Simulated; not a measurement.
Results of r²SCAN0 (PAW) for rock-salt BaO.

Settings: plane-wave cutoff 520 eV, 8×8×8 k mesh, Fermi–Dirac smearing 0.01 eV, scalar-relativistic PAW data made under PBE.

Computed points:

```tsv
V (Å³/atom)	E − E_lowest (meV/atom)	P (GPa)
19.979	14.20	4.56
20.505	3.35	2.11
20.788	0.68	0.93
21.031	0.00	-0.02
21.557	3.20	-1.88
22.082	12.09	-3.50
```

Problem. Estimate the bulk modulus from the pressures at 20.788 and 21.557 Å³/atom, and compare it with a fit to all energies.

Solution. B = −V dP/dV. Between V = 20.788 and 21.557 Å³/atom, dP/dV = (-1.88 − (0.93))/(21.557 − 20.788) = -3.65 GPa per Å³/atom; at the midpoint 21.172 Å³/atom this gives B ≈ 77.4 GPa. The third-order Birch–Murnaghan fit gives V0 = 21.025 Å³/atom, B0 = 79.7 GPa, B′ = 4.5, which lies 3 % above that estimate.

Measured, for comparison: bulk modulus 74.1 GPa, equilibrium volume per atom 21.25 Å³/atom (300 K, no zero-point or thermal correction; as tabulated in Santana et al. (2016), arXiv:1608.06321). Computed (rounded) less measured: bulk modulus +8 %, equilibrium volume per atom -1.1 %. A static lattice is as a rule a little smaller and stiffer than an uncorrected measurement, which narrows the difference in the bulk modulus, equilibrium volume per atom and would widen misses of the other sign.

Spin–orbit coupling is not included.

The computed numbers hold no vibrational or temperature effects.

Cost on a shared machine: about 22 core-minutes (a rough figure).
